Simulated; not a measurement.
Band gap of SnSe (Pnma, No. 62) at several levels of theory

The reference, 0.91 eV (measured, temperature not stated, not corrected to a static lattice, compiled measured gap; kind and temperature not stated; as tabulated in Kothakonda et al. (2022), arXiv:2208.02841), is not set against levels without spin–orbit coupling, which matters for this solid.

| level (code) | value (eV) | cell (Å³/atom) |
|---|---|---|
| LDA | 0.49 | 26.41 |
| PBE+SOC | [?] | 26.41 |
| PBEsol | 0.50 | 26.41 |
| PBE-D3(BJ) | 0.55 | 26.25 |
| r²SCAN | [?] | 26.41 |
| r²SCAN-D4 | 1.13 | 27.97 |
| r²SCAN+rVV10 | 0.99 | 27.18 |
| PBE0 | [?] | 26.41 |
| G0W0@PBEsol | 0.92 | 26.41 |

Task: Complete the blanks.

Result: 
- PBE+SOC, value (eV): 0.53 (indirect)
- r²SCAN, value (eV): 0.85
- PBE0, value (eV): 1.55

Computed values are for a static lattice. Levels without +SOC have no spin–orbit coupling; where heavier elements are present it shifts gaps, mostly down, and can invert bands.  PBE-D3(BJ), r²SCAN-D4, r²SCAN+rVV10: the gap is read on the k mesh or supercell of the run alone and can be too large. G0W0@PBEsol: filled d or f shells below the valence bands can shift G0W0 gaps through exchange with them, which wasn't tested here. Values are at the measured cell; PBE-D3(BJ) at the level's own equilibrium cell; r²SCAN-D4 at the level's own relaxed cell (in relaxing with a D3 or D4 term, a warning was raised that a distance lies near a switch of the dispersion term, which can move the cell); r²SCAN+rVV10 at the level's own relaxed cell. Cutoffs and k meshes differ between the levels. The program's density-functional and Hartree–Fock values are scalar-relativistic unless marked +SOC, with PAW data made under PBE.
